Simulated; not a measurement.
# AlO+ (triplet): one geometry, many settings at distance Al1–O2 = 2.745 Å

Aim: run AlO+ (triplet) at one geometry under a spread of methods and options, and see what each costs and gives.

Program: an electronic-structure code, Gaussian basis. Level of theory: the settings change from run to run. These are calculated values, not measurements.

38 further runs of the same task are left out: 18 for a known fault of the program, 17 that didn't finish, 3 set aside as unsound or not needed.

### 1 The system

The geometry derives from a PBE0/def2-TZVP stationary point (not a proven minimum). One bond is set to the value named and the two fragments are kept rigid.

2 atoms, charge 1, spin multiplicity 3.

Atoms are counted from 1 here; the program's logs count them from 0.

No contacts short enough for the rule that draws bonds.

### 2 CASSCF(2,3)/6-31G

File in.yaml:

```yaml
crystal:
  periodic: [false, false, false]
  atoms:
    - {symbol: Al, position_ang: [0.000000, 0.000000, 0.000000]}
    - {symbol: O, position_ang: [0.000000, 0.000000, 2.745000]}
basis:
  gaussian: {orbitals: 6-31G}
total_charge: 1
magnetization: {spin_polarized: false, initial_magnetization: 2}
correlation: {active_space: {window: {electrons: 2, orbitals: 3}}}
```

Command:

```bash
$ dft run in.yaml --threads 1 --pin off --events-out ev --progress --plain --max-ram 2393MiB
```

Output:

```text
Functional definition: HF
  name "HF"
  cite "Fock, Z. Phys. 61, 126 (1930) doi:10.1007/BF01340294"
  parent pbe
  exchange = exact_x
  correlation = 0
213 factors; integrals over basis functions are off by at most 2.4e-4 eV
mean field evaluation 1: about -8596.4695 eV, gradient 5.4e1 eV
mean field evaluation 2: about -8596.5580 eV, gradient 5.3e1 eV
mean field evaluation 4: about -8604.4256 eV, gradient 1.5e1 eV
mean field evaluation 8: about -8610.3110 eV, gradient 3.0e0 eV
mean field evaluation 16: about -8610.3730 eV, gradient 1.2e-3 eV
mean field evaluation 32: about -8610.5834 eV, gradient 1.4e-3 eV
mean field evaluation 64: about -8610.3730 eV, gradient 5.8e-4 eV
mean field evaluation 96: about -8603.9373 eV, gradient 1.4e0 eV
mean field evaluation 128: about -8599.6007 eV, gradient 9.3e0 eV
mean field evaluation 160: about -8610.3730 eV, gradient 1.9e-2 eV
mean field -8610.58344592 eV, -316.4331051745 hartree, gradient 2.2e-6 eV, S^2 2.000000; 8 other end points of the search recorded, 0 dependent functions left out
reference -8610.58344592 eV, -316.4331051745 hartree; 11, 9 occupied and 11, 13 virtual orbitals, 213 factors
state -8610.58344592 eV, -316.4331051745 hartree
Total energy: -8610.58344592 eV, -316.4331051745 hartree
```

Wall time 0.45 s (1 thread of Arm Neoverse V1, shared host).

From the report: 9 determinants; active occupations 1.00, 1.00, 0.00. With so small a space the active step adds no correlation: the energy is the mean field's.

### 3 CCSD on UHF/STO-3G

File in.yaml:

```yaml
crystal:
  periodic: [false, false, false]
  atoms:
    - {symbol: Al, position_ang: [0.000000, 0.000000, 0.000000]}
    - {symbol: O, position_ang: [0.000000, 0.000000, 2.745000]}
basis:
  gaussian: {orbitals: STO-3G}
total_charge: 1
magnetization: {spin_polarized: true, initial_magnetization: 2}
correlation: {method: ccsd, electrons: all, diis_vectors: 1}
accuracy: high
output: {forces: true}
```

The command is unchanged.

Output, cut to the lines that bear on the results:

```text
Functional definition: HF
  name "HF"
  cite "Fock, Z. Phys. 61, 126 (1930) doi:10.1007/BF01340294"
  parent pbe
[...]
214 factors; integrals over basis functions are off by at most 1.3e-8 eV
[...]
mean field -8508.81953591 eV, -312.6933504597 hartree, gradient 1.7e-8 eV, S^2 2.001617; 7 other end points of the search recorded, 0 dependent functions left out
determinant -8508.81953591 eV, -312.6933504597 hartree, with singles and doubles -8510.04665242 eV, -312.7384461596 hartree
determinant -8508.56819872 eV, -312.6841139883 hartree, with singles and doubles -8509.79753867 eV, -312.7292913983 hartree
determinant -8508.81953591 eV, -312.6933504597 hartree, with singles and doubles -8510.04676285 eV, -312.7384502178 hartree
determinant -8508.56819872 eV, -312.6841139883 hartree, with singles and doubles -8509.79772531 eV, -312.7292982571 hartree
reference -8508.81953591 eV, -312.6933504597 hartree; 11, 9 occupied and 3, 5 virtual orbitals, 214 factors
second order -0.78967059 eV of doubles, -0.00000000 eV of singles
cycle   1  -1.22722573 eV  change    1.2e-6 eV  update   2.1e-6
[...]
cycle  26  -1.22722440 eV  change  -1.7e-10 eV  update   2.3e-9
[...]
Total energy: -8510.04676031 eV, -312.7384501247 hartree
Atom 0 at     0.000000     0.000000     0.000000 Å, force     0.000000     0.000000     0.411195 eV/Å
Atom 1 at     0.000000     0.000000     2.745000 Å, force    -0.000000    -0.000000    -0.411195 eV/Å
Dipole moment:     0.000000     0.000000    -0.912620 e Å
```

Wall time 0.91 s (1 thread of Arm Neoverse V1, shared host).

From the report: ⟨S²⟩ of the determinant 2.002 (pure triplet: 2.00); correlation -1.2272 eV; T1 0.002; largest double amplitude 0.09.

### 4 CCSD/6-31G

File in.yaml:

```yaml
crystal:
  periodic: [false, false, false]
  atoms:
    - {symbol: Al, position_ang: [0.000000, 0.000000, 0.000000]}
    - {symbol: O, position_ang: [0.000000, 0.000000, 2.745000]}
basis:
  gaussian: {orbitals: 6-31G}
total_charge: 1
magnetization: {spin_polarized: false, initial_magnetization: 2}
hamiltonian: {xc: {name: PBE0}}
correlation: {method: ccsd, electrons: valence, diis_vectors: 12}
```

Same command.

Output, cut to the lines that bear on the results:

```text
Functional definition: PBE0
  name "PBE0"
  cite "Adamo & Barone, J. Chem. Phys. 110, 6158 (1999) doi:10.1063/1.478522"
  cite "Perdew, Burke & Ernzerhof, Phys. Rev. Lett. 77, 3865 (1996) doi:10.1103/PhysRevLett.77.3865"
  parent pbe
[...]
213 factors; integrals over basis functions are off by at most 2.4e-4 eV
[...]
mean field -8625.97960030 eV, -316.9989034119 hartree, gradient 3.3e-6 eV, S^2 2.000000; 5 other end points of the search recorded, 0 dependent functions left out
[...]
6 core orbitals not correlated: weight in the atoms' cores, before any rotation towards them, 1.000 or more for the frozen orbitals, at most 0.000 for the correlated occupied ones
reference -8610.45529134 eV, -316.4283955805 hartree; 5, 3 occupied and 11, 13 virtual orbitals, 213 factors
second order -2.05398540 eV of doubles, -0.11364573 eV of singles
cycle   1  -2.55360638 eV  change   -3.9e-1 eV  update   7.2e-2
[...]
cycle  14  -2.81425119 eV  change    1.7e-6 eV  update   1.6e-6
Total energy: -8613.26954253 eV, -316.5318174043 hartree
```

It took 2.8 s on 1 thread of Arm Neoverse V1, shared host.

From the report: correlation -2.8143 eV; T1 0.019; largest double amplitude 0.11. The orbitals are Kohn-Sham ones, so correlation energy and T1 don't compare with those on Hartree-Fock orbitals.

### 5 CCSDT on UHF/def2-SVPD

File in.yaml:

```yaml
crystal:
  periodic: [false, false, false]
  atoms:
    - {symbol: Al, position_ang: [0.000000, 0.000000, 0.000000]}
    - {symbol: O, position_ang: [0.000000, 0.000000, 2.745000]}
basis:
  gaussian: {orbitals: def2-SVPD}
total_charge: 1
magnetization: {spin_polarized: true, initial_magnetization: 2}
correlation: {method: ccsdt, electrons: outside_noble_gas}
```

The command is unchanged.

Output, cut to the lines that bear on the results:

```text
Functional definition: HF
  name "HF"
  cite "Fock, Z. Phys. 61, 126 (1930) doi:10.1007/BF01340294"
  parent pbe
[...]
682 factors; integrals over basis functions are off by at most 1.3e-7 eV
[...]
mean field -8607.34340368 eV, -316.3140358183 hartree, gradient 3.5e-6 eV, S^2 2.012662; 14 other end points of the search recorded, 0 dependent functions left out
determinant -8607.34340368 eV, -316.3140358183 hartree, with singles and doubles -8611.82343075 eV, -316.4786737767 hartree
determinant -8607.11983898 eV, -316.3058199672 hartree, with singles and doubles -8611.59847839 eV, -316.4704069298 hartree
determinant -8600.78943166 eV, -316.0731817889 hartree, with singles and doubles -8606.07432858 eV, -316.2673981687 hartree
determinant -8607.34340368 eV, -316.3140358183 hartree, with singles and doubles -8611.84195745 eV, -316.4793546202 hartree
determinant -8607.11983898 eV, -316.3058199672 hartree, with singles and doubles -8611.62472739 eV, -316.4713715627 hartree
6 core orbitals not correlated: weight in the atoms' cores, before any rotation towards them, 1.000 or more for the frozen orbitals, at most 0.000 for the correlated occupied ones
reference -8607.34340368 eV, -316.3140358183 hartree; 5, 3 occupied and 36, 38 virtual orbitals, 682 factors
second order -3.70146097 eV of doubles, -0.00000000 eV of singles
cycle   1  -4.24592838 eV  change   -5.4e-1 eV  update   6.8e-2
[...]
cycle  24  -4.56999331 eV  change    4.6e-8 eV  update   9.6e-7
Total energy: -8611.91339699 eV, -316.4819799749 hartree
```

It took 14 s on 1 thread of Arm Neoverse V1, shared host.

From the report: ⟨S²⟩ of the determinant 2.013 (pure triplet: 2.00); correlation -4.5700 eV; T1 0.012; largest double amplitude 0.11.

### 6 NEVPT2(6,8)/6-31G

File in.yaml:

```yaml
crystal:
  periodic: [false, false, false]
  atoms:
    - {symbol: Al, position_ang: [0.000000, 0.000000, 0.000000]}
    - {symbol: O, position_ang: [0.000000, 0.000000, 2.745000]}
basis:
  gaussian: {orbitals: 6-31G, point_charges: [{charge: 1.00, position_ang: [4.261, -0.163, -0.798]}]}
total_charge: 1
magnetization: {spin_polarized: false, initial_magnetization: 2}
correlation: {method: sc_nevpt2, electrons: outside_noble_gas, active_space: {window: {electrons: 6, orbitals: 8}, states: [{multiplicity: 3, weights: [1, 0.5]}, {multiplicity: 5, weights: [1]}], root: 1}}
accuracy: high
```

Launched as before.

Output, cut to the lines that bear on the results:

```text
Functional definition: HF
  name "HF"
  cite "Fock, Z. Phys. 61, 126 (1930) doi:10.1007/BF01340294"
  parent pbe
[...]
392 factors; integrals over basis functions are off by at most 3.9e-9 eV
[...]
mean field -8607.40023592 eV, -316.3161243646 hartree, gradient 5.7e-8 eV, S^2 2.000000; 12 other end points of the search recorded, 0 dependent functions left out
reference -8607.40023592 eV, -316.3161243646 hartree; 11, 9 occupied and 11, 13 virtual orbitals, 392 factors
state -8608.63986283 eV, -316.3616798134 hartree
state -8608.36475646 eV, -316.3515698407 hartree
state -8608.63986283 eV, -316.3616798134 hartree; corrected -8609.57221416 eV, -316.3959430929 hartree
state -8608.36475646 eV, -316.3515698407 hartree; corrected -8609.30806571 eV, -316.3862358162 hartree
state -8605.16430714 eV, -316.2339554975 hartree
state -8605.16430714 eV, -316.2339554975 hartree; corrected -8605.89211458 eV, -316.2607019276 hartree
[...]
state -8604.87093161 eV, -316.2231741455 hartree; corrected -8605.87332745 eV, -316.2600115133 hartree
state -8608.67629341 eV, -316.3630186123 hartree
state -8608.07004052 eV, -316.3407392298 hartree
state -8608.67629341 eV, -316.3630186123 hartree; corrected -8609.88827728 eV, -316.4075581981 hartree
state -8608.07004052 eV, -316.3407392298 hartree; corrected -8609.54366953 eV, -316.3948940970 hartree
state -8604.62755830 eV, -316.2142303416 hartree
state -8604.62755830 eV, -316.2142303416 hartree; corrected -8605.85014923 eV, -316.2591597296 hartree
state -8608.67629341 eV, -316.3630186123 hartree; corrected -8609.88827728 eV, -316.4075581981 hartree
state -8608.07004052 eV, -316.3407392298 hartree; corrected -8609.54366953 eV, -316.3948940970 hartree
state -8604.62755830 eV, -316.2142303416 hartree; corrected -8605.85014923 eV, -316.2591597296 hartree
WARN: the results are in doubt because another end's mean lies 0.259 eV lower, and its corrected mean 0.157 eV higher
Total energy: -8609.54366953 eV, -316.3948940970 hartree
In doubt: another end's mean lies 0.259 eV lower, and its corrected mean 0.157 eV higher
```

It took 28 s on 1 thread of Arm Neoverse V1, shared host.

From the report: 3,136 determinants; active occupations (of the averaged states) 1.81, 1.50, 1.20, 1.00, 0.43, 0.03, 0.03, 0.01. The program marks this result as in doubt; its last lines say why.

### 7 All runs side by side

Where basis and cores are those of an earlier FCI/6-31G run (-8613.3265 eV), and the state is the same kind, the miss against it is given. † marks a result that the program doubts.

```
                                                                    level         correlated  functions  energy (eV)  from FCI (meV)    time
                                                        CASSCF(2,3)/6-31G                            22   -8610.5834          2743.1  0.45 s
                                                       CCSD on UHF/STO-3G                all         14   -8510.0468                  0.91 s
                                            CCSD/6-31G (on PBE0 orbitals)            valence         22   -8613.2695            57.0   2.8 s
                                                   CCSDT on UHF/def2-SVPD  outside noble gas         47   -8611.9134                    14 s
NEVPT2(6,8)/6-31G (excited root 1 of an average, beside a point charge) †  outside noble gas         22   -8609.5437                    28 s
```

### 8 Results

| quantity | value |
| --- | --- |
| runs | 5 |
| quickest | CASSCF(2,3)/6-31G, 0.45 s |
| slowest | NEVPT2(6,8)/6-31G (excited root 1 of an average, beside a point charge) †, 28 s |

In words: Total energies in different bases, with other cores or another treatment of relativity can't be set against each other. NEVPT2(6,8)/6-31G (excited root 1 of an average, beside a point charge) † took 62 times as long as CASSCF(2,3)/6-31G; the jobs differ in more than the method. Hartree-Fock, CASSCF and CASCI lack dynamic correlation by design. Cores frozen from Kohn-Sham orbitals shift the total energy.
